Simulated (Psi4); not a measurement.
# revPBE/6-31G(d) (spherical functions) run of C4H8 (isobutene)

Aim: the energy change on altering one bond length of C4H8 (isobutene) at revPBE/6-31G* (spherical functions), from 2 runs. 

Program for the calculation: Psi4 1.11.

2 further runs of the same task are left out: 2 set aside as unsound or not needed.

**What was measured.**

NIST CCCBDB quotes, for the gas: dipole moment 0.5 D.

The runs below are set against these values where they give the same quantity.

## Step 1: The system as given

The species is C4H8 (12 atoms), meant as a singlet with charge 0. As SMILES, `C=C(C)C`. The shape is that of a PBE0-D4/def2-TZVP optimisation.

Bond lengths: C1–C2 1.329 Å, C2–C3 1.496 Å, C2–C4 1.496 Å, C1–H5 1.085 Å, C1–H6 1.085 Å, C3–H7 1.095 Å, C3–H8 1.091 Å, C3–H9 1.095 Å, C4–H10 1.095 Å, C4–H11 1.091 Å, C4–H12 1.095 Å. Some angles: C1–C2–C3 122.2°, C1–C2–C4 122.2°, C3–C2–C4 115.7°, C2–C1–H5 121.4°, C2–C1–H6 121.4°, C2–C3–H7 110.8°, C2–C3–H8 111.8°, C2–C3–H9 110.8°, C2–C4–H10 110.8°, C2–C4–H11 111.8°.

## Step 2: Energy and forces at revPBE/6-31G(d) (spherical functions)

Input file c4h8.in:

```
memory 1600 mb

molecule {
  0 1
  C     -0.574120     1.411480    -0.250890
  C     -0.080110     0.196690    -0.034980
  C      0.052960    -0.375770     1.340390
  C      0.379100    -0.686080    -1.151630
  H     -0.665480     1.815140    -1.253360
  H     -0.904100     2.041770     0.567700
  H     -0.516670    -1.306910     1.430310
  H     -0.299190     0.318290     2.104310
  H      1.096630    -0.627710     1.556930
  H     -0.178340    -1.628870    -1.155760
  H      0.254300    -0.208180    -2.123920
  H      1.435040    -0.949860    -1.029100
  units angstrom
  symmetry c1
  no_reorient
  no_com
}

set puream true
set e_convergence 1e-09
set d_convergence 1e-08
set scf_type pk
set dft_radial_points 99
set dft_spherical_points 590

e_tot, wfn = gradient("revpbe/6-31G*", return_wfn=True)
oeprop(wfn, "QUADRUPOLE", "WIBERG_LOWDIN_INDICES", "LOWDIN_CHARGES")
```

Command:

```
$ psi4 -n 1 c4h8.in c4h8.out
```

c4h8.out, shortened:

```text
[...]
  Running in c1 symmetry.
[...]
  Nuclear repulsion =  120.176034512544106
[...]
  Multiplicity = 1
[...]
  Nalpha       = 16
  Nbeta        = 16
[...]
    Number of basis functions: 72
[...]
   @RKS iter   1:  -156.70526902559141   -1.38320e-01   1.25692e-02 ADIIS/DIIS
[...]
   @RKS iter  11:  -157.16729712296947   -2.84217e-14   3.90383e-09 DIIS
[...]
    Orbital Energies [Eh]
    ---------------------
    Doubly Occupied:
       1A     -9.903140     2A     -9.887465     3A     -9.887429
       4A     -9.875499     5A     -0.727719     6A     -0.621750
       7A     -0.606814     8A     -0.462213     9A     -0.397831
      10A     -0.388943    11A     -0.379729    12A     -0.335424
      13A     -0.319562    14A     -0.311483    15A     -0.289259
      16A     -0.204431
[...]
  @RKS Final Energy:  -157.16729712296947
   => Energetics <=
    Nuclear Repulsion Energy =            120.1760345125441063
    One-Electron Energy =                -447.6772783112043044
    Two-Electron Energy =                 194.9953314268659597
    DFT Exchange-Correlation Energy =     -24.6613847511752304
    Empirical Dispersion Energy =           0.0000000000000000
    VV10 Nonlocal Energy =                  0.0000000000000000
    Total Energy =                       -157.1672971229694724
[...]
  -Total Gradient:
     Atom            X                  Y                   Z
    ------   -----------------  -----------------  -----------------
       1        0.005965536436    -0.014541388760     0.002590549268
       2       -0.004193525507     0.010223638186    -0.001821480313
       3       -0.000131301462     0.000830247366    -0.002669681512
       4       -0.000782545129     0.001444699887     0.002268038833
       5        0.001168528216    -0.004081157768     0.006871380223
       6        0.002732758554    -0.005581020252    -0.005155552688
       7        0.003912702219     0.006896462098    -0.001702357649
       8        0.002338047325    -0.004374739898    -0.006327427827
       9       -0.007374332248     0.002138777990    -0.002583319351
      10        0.003567220395     0.007215937131     0.000922681852
      11        0.000518153314    -0.002643671874     0.007572170352
      12       -0.007719314664     0.002467485106     0.000035834558
[...]
 Multipole Moments:
 ------------------------------------------------------------------------------------
     Multipole            Electronic (a.u.)      Nuclear  (a.u.)        Total (a.u.)
 ------------------------------------------------------------------------------------
 L = 1.  Multiply by 2.5417464519 to convert [e a0] to [Debye]
 Dipole X            :          2.1778085           -2.0991645            0.0786441
 Dipole Y            :         -5.3556334            5.1619570           -0.1936764
 Dipole Z            :          0.9519641           -0.9175565            0.0344076
 Magnitude           :                                                    0.2118474
 L = 2.  Multiply by 1.3450342976 to convert [e a0^2] to [Debye ang]
 Quadrupole XX       :        -48.3518686           28.1058927          -20.2459760
 Quadrupole XY       :         38.5798470          -39.0119137           -0.4320668
[...]
```

It took 18 s on 1 thread of Intel Xeon 6975P-C (Granite Rapids), shared host; peak memory 0.93 GiB.

## Step 3: The distorted shape at the same level

Input file calc.in:

```
memory 1600 mb

molecule system {
  C     -0.711887     1.676319     0.084115
  C     -0.217877     0.461529     0.300025
  C     -0.084807    -0.110931     1.675395
  C      0.379100    -0.686080    -1.151630
  H     -0.803247     2.079979    -0.918355
  H     -1.041867     2.306609     0.902705
  H     -0.654437    -1.042071     1.765315
  H     -0.436957     0.583129     2.439315
  H      0.958863    -0.362871     1.891935
  H     -0.178340    -1.628870    -1.155760
  H      0.254300    -0.208180    -2.123920
  H      1.435040    -0.949860    -1.029100
  symmetry c1
  no_reorient
  no_com
}

set {
  basis 6-31G*
  puream true
  e_convergence 1e-09
  d_convergence 1e-08
  scf_type pk
  dft_radial_points 99
  dft_spherical_points 590
}

energy_value, wavefunction = gradient("revpbe", return_wfn=True)
```

Command:

```
$ psi4 calc.in calc.out -n 1
```

calc.out, shortened:

```text
[...]
  Running in c1 symmetry.
[...]
  Nuclear repulsion =  112.906156001231423
[...]
  Multiplicity = 1
[...]
  Nalpha       = 16
  Nbeta        = 16
[...]
    Number of basis functions: 72
[...]
   @RKS iter   1:  -156.70412660870636   -4.59304e-01   1.19977e-02 DIIS/ADIIS
[...]
   @RKS iter  12:  -157.12115353467033   -2.27374e-13   2.31868e-09 DIIS
[...]
    Orbital Energies [Eh]
    ---------------------
    Doubly Occupied:
       1A     -9.927341     2A     -9.908141     3A     -9.892118
       4A     -9.881754     5A     -0.704705     6A     -0.611825
       7A     -0.603928     8A     -0.460291     9A     -0.392615
      10A     -0.371324    11A     -0.364120    12A     -0.336211
      13A     -0.335057    14A     -0.312672    15A     -0.254881
      16A     -0.211009
[...]
  @RKS Final Energy:  -157.12115353467033
   => Energetics <=
    Nuclear Repulsion Energy =            112.9061560012314231
    One-Electron Energy =                -433.1919588997271831
    Two-Electron Energy =                 187.6943576390208364
    DFT Exchange-Correlation Energy =     -24.5297082751953823
    Empirical Dispersion Energy =           0.0000000000000000
    VV10 Nonlocal Energy =                  0.0000000000000000
    Total Energy =                       -157.1211535346703272
[...]
  -Total Gradient:
     Atom            X                  Y                   Z
    ------   -----------------  -----------------  -----------------
       1       -0.000119672915    -0.002908103602     0.017710193994
       2       -0.023789819356     0.048032383581     0.045144391991
       3       -0.005024391440     0.010438926565     0.008138882270
       4        0.017976391507    -0.033685011153    -0.048374830379
       5        0.001562036979    -0.004911578171     0.006299477919
       6        0.002423797565    -0.004540014271    -0.006770805412
       7        0.003719418708     0.006594652834    -0.002092772077
       8        0.003067908338    -0.006322539245    -0.005179092765
       9       -0.006974544710     0.002086666230    -0.002927067886
      10        0.008159605059     0.000500936075    -0.006265521117
      11        0.004158031851    -0.010183662191     0.001628616321
      12       -0.005158687294    -0.005102860262    -0.007311341489
[...]
```

Run time: 19 s. Hardware: 1 thread of Intel Xeon 6975P-C (Granite Rapids), shared host; peak memory 0.91 GiB.

## Step 4: Summary of results

Level: revPBE/6-31G* (spherical functions).

```
                                                         quantity          value
                                        first shape: total energy  -157.16730 Eh
                                       first shape: dipole moment         0.54 D
                                         first shape: HOMO energy       -5.56 eV
                                         first shape: LUMO energy        0.11 eV
                                       first shape: HOMO–LUMO gap        5.67 eV
                            first shape: largest force on an atom     0.819 eV/Å
                                    distorted shape: total energy  -157.12115 Eh
                                   distorted shape: dipole moment         0.46 D
                                     distorted shape: HOMO energy       -5.74 eV
                                     distorted shape: LUMO energy        0.12 eV
                                   distorted shape: HOMO–LUMO gap        5.86 eV
                        distorted shape: largest force on an atom     3.604 eV/Å
energy change with the C2–C4 bond stretched from 1.496 to 1.944 Å       1.256 eV
```

With the C2–C4 bond stretched from 1.496 to 1.944 Å the energy rises by 1.26 eV (29 kcal/mol). The first shape isn't relaxed at this level, so the change isn't measured from a minimum. The largest force (first shape) is 0.82 eV/Å: the shape isn't a stationary point for this species at this level. Experiment gives 0.50 D for the dipole moment (NIST CCCBDB), so the computed value is 0.04 D (8 %) too high.
